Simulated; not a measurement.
# Al₂H (doublet): PBE, r2SCAN, PBE0, B3LYP, wB97M-V, B2PLYP, RPA-PBE over vertical spin and charge gaps, cc-pVDZ, part 2 of 3

Gaussian basis; cc-pVDZ, all electrons in the functionals, frozen cores in the correlation of double hybrids and RPA. The steps go on from the part before.

## 13. PBE0, charge 1, triplet

in.yaml

```yaml
crystal:
  periodic: [false, false, false]
  atoms:
    - {symbol: Al, position_ang: [0.000000, 0.000000, 0.352569]}
    - {symbol: Al, position_ang: [0.000000, 0.000000, -2.324369]}
    - {symbol: H, position_ang: [0.000000, 0.000000, 1.971799]}
basis:
  gaussian: {orbitals: cc-pVDZ}
total_charge: 1
magnetization: {spin_polarized: true, initial_magnetization: 2}
hamiltonian: {xc: {name: PBE0}}
output: {forces: true, orbitals: {seedname: orbitals}}
```

Command:

```console
$ dft run in.yaml --threads 1 --pin off --events-out ev --progress --plain --max-ram 4096MiB --backend cpu
```

The log of the run:

```text
Functional definition: PBE0
  name "PBE0"
  cite "Adamo & Barone, J. Chem. Phys. 110, 6158 (1999) doi:10.1063/1.478522"
  cite "Perdew, Burke & Ernzerhof, Phys. Rev. Lett. 77, 3865 (1996) doi:10.1103/PhysRevLett.77.3865"
  parent pbe
  parameter a = 0.25
  parameter kappa = 0.804
  parameter beta = 0.06672455060314922
  exchange = (1 - a)*pbe_x(kappa = kappa, mu = beta*pi^2/3) + a*exact_x
  correlation = pbe_c(beta = beta)
406 factors; integrals over basis functions are off by at most 1.0e-3 eV
mean field evaluation 1: about -13192.7988 eV, gradient 8.7e0 eV
mean field evaluation 2: about -13192.1706 eV, gradient 1.0e1 eV
mean field evaluation 4: about -13193.9896 eV, gradient 4.1e-1 eV
mean field evaluation 8: about -13194.0191 eV, gradient 3.3e-2 eV
mean field evaluation 16: about -13194.0191 eV, gradient 6.6e-5 eV
mean field -13194.01909666 eV, -484.8712585750 hartree, gradient 6.5e-5 eV, S^2 2.011515; 1 other end points of the search recorded, 0 dependent functions left out
the calculation of the forces begins
reference -13194.01912651 eV, -484.8712596717 hartree; 14, 12 occupied and 27, 29 virtual orbitals, 406 factors
Total energy: -13194.01912651 eV, -484.8712596717 hartree
Atom 0 at     0.000000     0.000000     0.352569 Å, force     0.000000    -0.000000    -0.230960 eV/Å
Atom 1 at     0.000000     0.000000    -2.324369 Å, force    -0.000000     0.000000     0.636299 eV/Å
Atom 2 at     0.000000     0.000000     1.971799 Å, force    -0.000000     0.000000    -0.405339 eV/Å
Dipole moment:    -0.000000     0.000000    -0.198391 e Å
```

Wall time 1.8 s (1 thread of AMD EPYC 7R13, shared host).

From the report: ⟨S²⟩ of the determinant 2.012 (pure triplet: 2.00).

From charge 0, doublet: +7.398 eV.

## 14. B3LYP, charge 0, doublet

in.yaml

```yaml
crystal:
  periodic: [false, false, false]
  atoms:
    - {symbol: Al, position_ang: [0.000000, 0.000000, 0.352569]}
    - {symbol: Al, position_ang: [0.000000, 0.000000, -2.324369]}
    - {symbol: H, position_ang: [0.000000, 0.000000, 1.971799]}
basis:
  gaussian: {orbitals: cc-pVDZ}
magnetization: {spin_polarized: true, initial_magnetization: 1}
hamiltonian: {xc: {name: B3LYP}}
```

The command is unchanged.

The log of the run, cut to the lines that bear on the results:

```text
Functional definition: B3LYP
  name "B3LYP"
  cite "Stephens, Devlin, Chabalowski & Frisch, J. Phys. Chem. 98, 11623 (1994) doi:10.1021/j100096a001"
  cite "Becke, Phys. Rev. A 38, 3098 (1988) doi:10.1103/PhysRevA.38.3098"
  cite "Lee, Yang & Parr, Phys. Rev. B 37, 785 (1988) doi:10.1103/PhysRevB.37.785"
  cite "Vosko, Wilk & Nusair, Can. J. Phys. 58, 1200 (1980) doi:10.1139/p80-159"
[...]
406 factors; integrals over basis functions are off by at most 1.0e-3 eV
[...]
mean field -13208.81181879 eV, -485.4148810862 hartree, gradient 2.8e-5 eV, S^2 0.754375; 2 other end points of the search recorded, 0 dependent functions left out
reference -13208.81202593 eV, -485.4148886986 hartree; 14, 13 occupied and 27, 28 virtual orbitals, 406 factors
Total energy: -13208.81202593 eV, -485.4148886986 hartree
```

It took 2.7 s on 1 thread of AMD EPYC 7R13, shared host.

From the report: ⟨S²⟩ of the determinant 0.754 (pure doublet: 0.75).

## 15. B3LYP, charge 0, quartet

Changes to in.yaml since step 14:

```diff
@@ -8,3 +8,3 @@
   gaussian: {orbitals: cc-pVDZ}
-magnetization: {spin_polarized: true, initial_magnetization: 1}
+magnetization: {spin_polarized: true, initial_magnetization: 3}
 hamiltonian: {xc: {name: B3LYP}}
```

The command is unchanged.

The log of the run, cut to the lines that bear on the results:

```text
Functional definition: B3LYP
  name "B3LYP"
  cite "Stephens, Devlin, Chabalowski & Frisch, J. Phys. Chem. 98, 11623 (1994) doi:10.1021/j100096a001"
  cite "Becke, Phys. Rev. A 38, 3098 (1988) doi:10.1103/PhysRevA.38.3098"
  cite "Lee, Yang & Parr, Phys. Rev. B 37, 785 (1988) doi:10.1103/PhysRevB.37.785"
  cite "Vosko, Wilk & Nusair, Can. J. Phys. 58, 1200 (1980) doi:10.1139/p80-159"
[...]
406 factors; integrals over basis functions are off by at most 1.0e-3 eV
[...]
mean field -13207.77585072 eV, -485.3768099619 hartree, gradient 2.5e-5 eV, S^2 3.755101; 1 other end points of the search recorded, 0 dependent functions left out
reference -13207.77605795 eV, -485.3768175777 hartree; 15, 12 occupied and 26, 29 virtual orbitals, 406 factors
Total energy: -13207.77605795 eV, -485.3768175777 hartree
```

Run time: 1.4 s. Hardware: 1 thread of AMD EPYC 7R13, shared host.

From the report: ⟨S²⟩ of the determinant 3.755 (pure quartet: 3.75).

From charge 0, doublet: +1.036 eV.

## 16. B3LYP, charge 1, singlet

Changes to in.yaml since step 15:

```diff
@@ -8,3 +8,4 @@
   gaussian: {orbitals: cc-pVDZ}
-magnetization: {spin_polarized: true, initial_magnetization: 3}
+total_charge: 1
+magnetization: {spin_polarized: true, initial_magnetization: 0}
 hamiltonian: {xc: {name: B3LYP}}
```

The command is unchanged.

The log of the run, cut to the lines that bear on the results:

```text
Functional definition: B3LYP
  name "B3LYP"
  cite "Stephens, Devlin, Chabalowski & Frisch, J. Phys. Chem. 98, 11623 (1994) doi:10.1021/j100096a001"
  cite "Becke, Phys. Rev. A 38, 3098 (1988) doi:10.1103/PhysRevA.38.3098"
  cite "Lee, Yang & Parr, Phys. Rev. B 37, 785 (1988) doi:10.1103/PhysRevB.37.785"
  cite "Vosko, Wilk & Nusair, Can. J. Phys. 58, 1200 (1980) doi:10.1139/p80-159"
[...]
406 factors; integrals over basis functions are off by at most 1.0e-3 eV
[...]
mean field -13202.58996079 eV, -485.1862320223 hartree, gradient 4.8e-6 eV, S^2 0.000000; 1 other end points of the search recorded, 0 dependent functions left out
reference -13202.59017622 eV, -485.1862399391 hartree; 13, 13 occupied and 28, 28 virtual orbitals, 406 factors
Total energy: -13202.59017622 eV, -485.1862399391 hartree
```

It took 1.8 s on 1 thread of AMD EPYC 7R13, shared host.

From the report: ⟨S²⟩ of the determinant 0.000 (pure singlet: 0.00).

From charge 0, doublet: +6.222 eV.

## 17. B3LYP, charge 1, triplet

Changes to in.yaml since step 16:

```diff
@@ -9,3 +9,3 @@
 total_charge: 1
-magnetization: {spin_polarized: true, initial_magnetization: 0}
+magnetization: {spin_polarized: true, initial_magnetization: 2}
 hamiltonian: {xc: {name: B3LYP}}
```

Launched as before.

The log of the run, cut to the lines that bear on the results:

```text
Functional definition: B3LYP
  name "B3LYP"
  cite "Stephens, Devlin, Chabalowski & Frisch, J. Phys. Chem. 98, 11623 (1994) doi:10.1021/j100096a001"
  cite "Becke, Phys. Rev. A 38, 3098 (1988) doi:10.1103/PhysRevA.38.3098"
  cite "Lee, Yang & Parr, Phys. Rev. B 37, 785 (1988) doi:10.1103/PhysRevB.37.785"
  cite "Vosko, Wilk & Nusair, Can. J. Phys. 58, 1200 (1980) doi:10.1139/p80-159"
[...]
406 factors; integrals over basis functions are off by at most 1.0e-3 eV
[...]
mean field -13201.32184494 eV, -485.1396296242 hartree, gradient 2.6e-5 eV, S^2 2.008833; 1 other end points of the search recorded, 0 dependent functions left out
reference -13201.32205680 eV, -485.1396374100 hartree; 14, 12 occupied and 27, 29 virtual orbitals, 406 factors
Total energy: -13201.32205680 eV, -485.1396374100 hartree
```

It took 1.7 s on 1 thread of AMD EPYC 7R13, shared host.

From the report: ⟨S²⟩ of the determinant 2.009 (pure triplet: 2.00).

From charge 0, doublet: +7.490 eV.

## 18. wB97M-V, charge 0, doublet

Changes to in.yaml since step 17:

```diff
@@ -8,4 +8,4 @@
   gaussian: {orbitals: cc-pVDZ}
-total_charge: 1
-magnetization: {spin_polarized: true, initial_magnetization: 2}
-hamiltonian: {xc: {name: B3LYP}}
+magnetization: {spin_polarized: true, initial_magnetization: 1}
+hamiltonian: {xc: {name: wB97M-V}}
+output: {forces: true, orbitals: {seedname: orbitals}}
```

Same command.

The log of the run:

```text
Functional definition: wB97M-V
  name "wB97M-V"
  cite "Mardirossian & Head-Gordon, J. Chem. Phys. 144, 214110 (2016) doi:10.1063/1.4952647"
  cite "Becke, J. Chem. Phys. 107, 8554 (1997) doi:10.1063/1.475007"
  cite "Vydrov & Van Voorhis, J. Chem. Phys. 133, 244103 (2010) doi:10.1063/1.3521275"
  # Of w^i u^j: cxij and so on, Table III.
  parameter omega = 0.3/bohr
  parameter cx = 0.15
  parameter cx01 = 1.007
  parameter cx10 = 0.259
  parameter css00 = 0.443
  parameter css04 = -1.437
  parameter css10 = -4.535
  parameter css20 = -3.390
  parameter css43 = 4.278
  parameter cos00 = 1.000
  parameter cos10 = 1.358
  parameter cos20 = 2.924
  parameter cos21 = -8.812
  parameter cos60 = -1.390
  parameter cos61 = 9.142
  parameter b = 6.0
  parameter c = 0.01
  gx(w, u) = 1 - cx + cx01*u + cx10*w
  gss(w, u) = css00 + css04*u^4 + css10*w + css20*w^2 + css43*w^4*u^3
  gos(w, u) = cos00 + cos10*w + (cos20 + cos21*u)*w^2 + (cos60 + cos61*u)*w^6
  exchange = spin_sum(e_x_unif_sr(omega)*gx(b97_w, b97_u_x)) + cx*exact_x_sr(omega) + exact_x_lr(omega)
  correlation = spin_sum(e_c_pw_mod_same_spin*gss(b97_w, b97_u_same))
      + integral(e_c_pw_mod_opposite_spin*gos(b97_w_opposite, b97_u_opposite)) + vv10(b, c)
406 factors; integrals over basis functions are off by at most 1.0e-3 eV
151 factors; integrals over basis functions are off by at most 2.2e-5 eV
mean field evaluation 1: about -13206.1663 eV, gradient 5.8e0 eV
mean field evaluation 2: about -13206.5795 eV, gradient 1.9e0 eV
mean field evaluation 4: about -13206.6257 eV, gradient 4.7e-1 eV
mean field evaluation 8: about -13206.6440 eV, gradient 9.9e-2 eV
mean field evaluation 16: about -13206.6450 eV, gradient 4.9e-4 eV
mean field -13206.64499257 eV, -485.3352516915 hartree, gradient 2.5e-5 eV, S^2 0.750913; 1 other end points of the search recorded, 0 dependent functions left out
the calculation of the forces begins
reference -13206.64502989 eV, -485.3352530628 hartree; 14, 13 occupied and 27, 28 virtual orbitals, 406 factors
Total energy: -13206.64502989 eV, -485.3352530628 hartree
Atom 0 at     0.000000     0.000000     0.352569 Å, force     0.000000    -0.000000     0.042842 eV/Å
Atom 1 at     0.000000     0.000000    -2.324369 Å, force     0.000000    -0.000000    -0.058438 eV/Å
Atom 2 at     0.000000     0.000000     1.971799 Å, force     0.000000    -0.000000     0.015595 eV/Å
Dipole moment:    -0.000000     0.000000    -0.033367 e Å
```

Run time: 12 s. Hardware: 1 thread of AMD EPYC 7R13, shared host.

From the report: ⟨S²⟩ of the determinant 0.751 (pure doublet: 0.75).

## 19. wB97M-V, charge 0, quartet

Changes to in.yaml since step 18:

```diff
@@ -8,4 +8,4 @@
   gaussian: {orbitals: cc-pVDZ}
-magnetization: {spin_polarized: true, initial_magnetization: 1}
+magnetization: {spin_polarized: true, initial_magnetization: 3}
 hamiltonian: {xc: {name: wB97M-V}}
-output: {forces: true, orbitals: {seedname: orbitals}}
+output: {orbitals: {seedname: orbitals}}
```

The command is unchanged.

The log of the run, cut to the lines that bear on the results:

```text
Functional definition: wB97M-V
  name "wB97M-V"
  cite "Mardirossian & Head-Gordon, J. Chem. Phys. 144, 214110 (2016) doi:10.1063/1.4952647"
  cite "Becke, J. Chem. Phys. 107, 8554 (1997) doi:10.1063/1.475007"
  cite "Vydrov & Van Voorhis, J. Chem. Phys. 133, 244103 (2010) doi:10.1063/1.3521275"
  # Of w^i u^j: cxij and so on, Table III.
[...]
  gx(w, u) = 1 - cx + cx01*u + cx10*w
[...]
406 factors; integrals over basis functions are off by at most 1.0e-3 eV
151 factors; integrals over basis functions are off by at most 2.2e-5 eV
[...]
mean field -13205.45809362 eV, -485.2916339596 hartree, gradient 5.8e-5 eV, S^2 3.756960; 1 other end points of the search recorded, 0 dependent functions left out
reference -13205.45812850 eV, -485.2916352415 hartree; 15, 12 occupied and 26, 29 virtual orbitals, 406 factors
Total energy: -13205.45812850 eV, -485.2916352415 hartree
```

Run time: 5.5 s. Hardware: 1 thread of AMD EPYC 7R13, shared host.

From the report: ⟨S²⟩ of the determinant 3.757 (pure quartet: 3.75).

From charge 0, doublet: +1.187 eV.

## 20. wB97M-V, charge 1, singlet

Changes to in.yaml since step 19:

```diff
@@ -8,3 +8,4 @@
   gaussian: {orbitals: cc-pVDZ}
-magnetization: {spin_polarized: true, initial_magnetization: 3}
+total_charge: 1
+magnetization: {spin_polarized: true, initial_magnetization: 0}
 hamiltonian: {xc: {name: wB97M-V}}
```

Launched as before.

The log of the run, cut to the lines that bear on the results:

```text
Functional definition: wB97M-V
  name "wB97M-V"
  cite "Mardirossian & Head-Gordon, J. Chem. Phys. 144, 214110 (2016) doi:10.1063/1.4952647"
  cite "Becke, J. Chem. Phys. 107, 8554 (1997) doi:10.1063/1.475007"
  cite "Vydrov & Van Voorhis, J. Chem. Phys. 133, 244103 (2010) doi:10.1063/1.3521275"
  # Of w^i u^j: cxij and so on, Table III.
[...]
  gx(w, u) = 1 - cx + cx01*u + cx10*w
[...]
406 factors; integrals over basis functions are off by at most 1.0e-3 eV
151 factors; integrals over basis functions are off by at most 2.2e-5 eV
[...]
mean field -13200.71665076 eV, -485.1173891481 hartree, gradient 4.0e-5 eV, S^2 0.000000; 1 other end points of the search recorded, 0 dependent functions left out
reference -13200.71669389 eV, -485.1173907333 hartree; 13, 13 occupied and 28, 28 virtual orbitals, 406 factors
Total energy: -13200.71669389 eV, -485.1173907333 hartree
```

It took 6 s on 1 thread of AMD EPYC 7R13, shared host.

From the report: ⟨S²⟩ of the determinant 0.000 (pure singlet: 0.00).

From charge 0, doublet: +5.928 eV.

## 21. wB97M-V, charge 1, triplet

Changes to in.yaml since step 20:

```diff
@@ -9,4 +9,4 @@
 total_charge: 1
-magnetization: {spin_polarized: true, initial_magnetization: 0}
+magnetization: {spin_polarized: true, initial_magnetization: 2}
 hamiltonian: {xc: {name: wB97M-V}}
-output: {orbitals: {seedname: orbitals}}
+output: {forces: true, orbitals: {seedname: orbitals}}
```

The command is unchanged.

The log of the run:

```text
Functional definition: wB97M-V
  name "wB97M-V"
  cite "Mardirossian & Head-Gordon, J. Chem. Phys. 144, 214110 (2016) doi:10.1063/1.4952647"
  cite "Becke, J. Chem. Phys. 107, 8554 (1997) doi:10.1063/1.475007"
  cite "Vydrov & Van Voorhis, J. Chem. Phys. 133, 244103 (2010) doi:10.1063/1.3521275"
  # Of w^i u^j: cxij and so on, Table III.
  parameter omega = 0.3/bohr
  parameter cx = 0.15
  parameter cx01 = 1.007
  parameter cx10 = 0.259
  parameter css00 = 0.443
  parameter css04 = -1.437
  parameter css10 = -4.535
  parameter css20 = -3.390
  parameter css43 = 4.278
  parameter cos00 = 1.000
  parameter cos10 = 1.358
  parameter cos20 = 2.924
  parameter cos21 = -8.812
  parameter cos60 = -1.390
  parameter cos61 = 9.142
  parameter b = 6.0
  parameter c = 0.01
  gx(w, u) = 1 - cx + cx01*u + cx10*w
  gss(w, u) = css00 + css04*u^4 + css10*w + css20*w^2 + css43*w^4*u^3
  gos(w, u) = cos00 + cos10*w + (cos20 + cos21*u)*w^2 + (cos60 + cos61*u)*w^6
  exchange = spin_sum(e_x_unif_sr(omega)*gx(b97_w, b97_u_x)) + cx*exact_x_sr(omega) + exact_x_lr(omega)
  correlation = spin_sum(e_c_pw_mod_same_spin*gss(b97_w, b97_u_same))
      + integral(e_c_pw_mod_opposite_spin*gos(b97_w_opposite, b97_u_opposite)) + vv10(b, c)
406 factors; integrals over basis functions are off by at most 1.0e-3 eV
151 factors; integrals over basis functions are off by at most 2.2e-5 eV
mean field evaluation 1: about -13198.4010 eV, gradient 6.7e0 eV
mean field evaluation 2: about -13199.0276 eV, gradient 2.7e0 eV
mean field evaluation 4: about -13199.1262 eV, gradient 6.5e-1 eV
mean field evaluation 8: about -13199.1603 eV, gradient 1.5e-1 eV
mean field evaluation 16: about -13199.1624 eV, gradient 1.3e-3 eV
mean field -13199.16241766 eV, -485.0602721355 hartree, gradient 7.0e-5 eV, S^2 2.009579; 0 other end points of the search recorded, 0 dependent functions left out
the calculation of the forces begins
reference -13199.16245667 eV, -485.0602735688 hartree; 14, 12 occupied and 27, 29 virtual orbitals, 406 factors
Total energy: -13199.16245667 eV, -485.0602735688 hartree
Atom 0 at     0.000000     0.000000     0.352569 Å, force     0.000000    -0.000000    -0.061407 eV/Å
Atom 1 at     0.000000     0.000000    -2.324369 Å, force     0.000000    -0.000000     0.579397 eV/Å
Atom 2 at     0.000000     0.000000     1.971799 Å, force     0.000000    -0.000000    -0.517989 eV/Å
Dipole moment:    -0.000000     0.000000    -0.225867 e Å
```

Run time: 6 s. Hardware: 1 thread of AMD EPYC 7R13, shared host.

From the report: ⟨S²⟩ of the determinant 2.010 (pure triplet: 2.00).

From charge 0, doublet: +7.483 eV.

## 22. B2PLYP, charge 0, doublet

in.yaml

```yaml
crystal:
  periodic: [false, false, false]
  atoms:
    - {symbol: Al, position_ang: [0.000000, 0.000000, 0.352569]}
    - {symbol: Al, position_ang: [0.000000, 0.000000, -2.324369]}
    - {symbol: H, position_ang: [0.000000, 0.000000, 1.971799]}
basis:
  gaussian: {orbitals: cc-pVDZ}
magnetization: {spin_polarized: true, initial_magnetization: 1}
hamiltonian: {xc: {name: B2PLYP}}
correlation: {electrons: outside_noble_gas}
```

The command is unchanged.

The log of the run, cut to the lines that bear on the results:

```text
Functional definition: B2PLYP
  name "B2PLYP"
  cite "Grimme, J. Chem. Phys. 124, 034108 (2006) doi:10.1063/1.2148954"
  cite "Becke, Phys. Rev. A 38, 3098 (1988) doi:10.1103/PhysRevA.38.3098"
  cite "Lee, Yang & Parr, Phys. Rev. B 37, 785 (1988) doi:10.1103/PhysRevB.37.785"
[...]
406 factors; integrals over basis functions are off by at most 1.0e-3 eV
[...]
mean field -13200.11944363 eV, -485.0954421911 hartree, gradient 2.4e-6 eV, S^2 0.758618; 2 other end points of the search recorded, 0 dependent functions left out
10 core orbitals not correlated: weight in the atoms' cores, before any rotation towards them, 1.000 or more for the frozen orbitals, at most 0.000 for the correlated occupied ones
reference -13200.11957429 eV, -485.0954469928 hartree; 4, 3 occupied and 27, 28 virtual orbitals, 406 factors
second order -3.43244675 eV of doubles, -0.00000000 eV of singles
Total energy: -13201.04633491 eV, -485.1295048175 hartree
```

It took 1.9 s on 1 thread of AMD EPYC 7R13, shared host.

From the report: ⟨S²⟩ of the determinant 0.759 (pure doublet: 0.75).

(Continued in part 3 of 3.)
